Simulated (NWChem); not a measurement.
# H2S (hydrogen sulfide) at SVWN5/cc-pVDZ

What is the vertical ionisation energy of H2S (hydrogen sulfide) at SVWN5/cc-pVDZ? 

The results are computed with NWChem 7.3.0.

4 further runs of the same task are left out: 4 set aside as unsound or not needed.

**The experiment to reproduce.**

NIST CCCBDB quotes, for the gas: vertical ionisation energy 10.5 eV; dipole moment 0.97 D.

How close the calculation comes is told below.

### 1 Starting point

The species is H2S (3 atoms), meant as a singlet with charge 0. As SMILES, `S`. The shape is that of a PBE0-D4/def2-TZVP optimisation.

Bond lengths: S1–H2 1.341 Å, S1–H3 1.341 Å. Angles: H2–S1–H3 92.3°.

### 2 A single-point energy at SVWN5/cc-pVDZ

Input file h2s.nw:

```
start h2s
title "H2S"
memory stack 880 mb heap 220 mb global 1100 mb

geometry units angstroms noautosym nocenter noautoz
S      0.495500    -0.280600     0.243900
H      0.097900     0.997700     0.162400
H     -0.593400    -0.717100    -0.406300
end

basis spherical bse
* library cc-pVDZ
end

dft
xc slater vwn_5
grid lebedev 35 6
convergence energy 1e-08
maxiter 100
mulliken
noprint "final vectors analysis"
end

task dft energy
```

On the command line:

```bash
nwchem h2s.nw > h2s.out
```

The log of the run:

```text
[...]
          Wavefunction type:  closed shell.
          No. of atoms     :     3
          No. of electrons :    18
[...]
          Charge           :     0
          Spin multiplicity:     1
[...]
          AO basis - number of functions:    28
[...]
              XC Information
              --------------
                        Slater Exchange Functional  1.000 local
                      VWN V Correlation Functional  1.000 local
[...]
 d= 0,ls=0.0,diis     1   -397.9754809848 -4.11D+02  1.44D-02  2.24D-01     0.4
[...]
 d= 0,ls=0.0,diis     7   -397.9919736041 -5.64D-09  2.24D-07  5.89D-11     1.4
         Total DFT energy =     -397.991973604053
      One electron energy =     -576.718680540441
           Coulomb energy =      190.818974697128
    Exchange-Corr. energy =      -24.991348173961
 Nuclear repulsion energy =       12.899080413221
[...]
      Total Density - Mulliken Population Analysis
     ---------------------------------------------
    Atom       Charge   Shell Charges
 -----------   ------   -------------------------------------------------------
    1 S   16    16.23   2.00  2.04  0.94  0.85  6.01  2.38  1.96  0.05
    2 H    1     0.89   0.67  0.18  0.03
    3 H    1     0.89   0.67  0.18  0.03
[...]
```

Wall time 1.9 s (1 thread of Intel Xeon Platinum 8488C (Sapphire Rapids), shared host); peak memory 0.1 GiB.

### 3 The doublet cation at the same level

Input file h2s.xyz:

```xyz
3

S      0.495500    -0.280600     0.243900
H      0.097900     0.997700     0.162400
H     -0.593400    -0.717100    -0.406300
```

Input file h2s.nw:

```
start h2s
memory total 2200 mb
charge 1
geometry units angstroms noautosym nocenter noautoz
   load h2s.xyz
end
basis spherical bse
   * library cc-pVDZ
end
dft
   xc slater vwn_5
   mult 2
   grid lebedev 35 6
   convergence energy 1e-08
   iterations 100
   mulliken
   print low
end
task dft
```

On the command line:

```bash
nwchem h2s.nw > h2s.out
```

The log of the run:

```text
[...]
 d= 0,ls=0.0,diis     1   -397.4831837835 -4.10D+02  2.38D-02  3.83D-01     0.4
[...]
 d= 0,ls=0.0,diis     8   -397.6055264343 -4.25D-10  4.60D-07  7.88D-11     1.5
[...]
         Total DFT energy =     -397.605526434325
      One electron energy =     -569.956785769747
           Coulomb energy =      184.132793396867
    Exchange-Corr. energy =      -24.680614474665
 Nuclear repulsion energy =       12.899080413221
[...]
      Total Density - Mulliken Population Analysis
     ---------------------------------------------
    Atom       Charge   Shell Charges
 -----------   ------   -------------------------------------------------------
    1 S   16    15.50   2.00  2.04  1.05  0.78  6.01  2.26  1.30  0.06
    2 H    1     0.75   0.65  0.08  0.03
    3 H    1     0.75   0.65  0.08  0.03
[...]
      <S2> =      0.7518 (Exact =     0.7500)
[...]
```

Wall time 2.1 s (1 thread of Intel Xeon Platinum 8488C (Sapphire Rapids), shared host); peak memory 0.1 GiB.

### 4 Results

Level: SVWN5/cc-pVDZ.

| quantity | value |
| --- | --- |
| singlet H2S: total energy | -397.99197 Eh |
| singlet H2S: dipole moment | 1.35 D |
| doublet cation: total energy | -397.60553 Eh |
| doublet cation: ⟨S²⟩ | 0.752 |
| vertical ionisation energy (to the doublet cation) | 10.516 eV |

What this shows: Removing an electron at fixed nuclei costs 10.52 eV (1015 kJ/mol). The measured vertical value is 10.50 eV (NIST CCCBDB): this level is 0.02 eV (0.2 %) too high. Mulliken charges (singlet H2S) run from -0.23 on S1 to +0.11 on H2. At SVWN5/cc-pVDZ: The measured dipole moment is 0.97 D (NIST CCCBDB); the computed value is 0.38 D (39 %) too high. Mulliken charges (doublet cation) run from +0.25 on H2 to +0.50 on S1; they depend strongly on the basis.
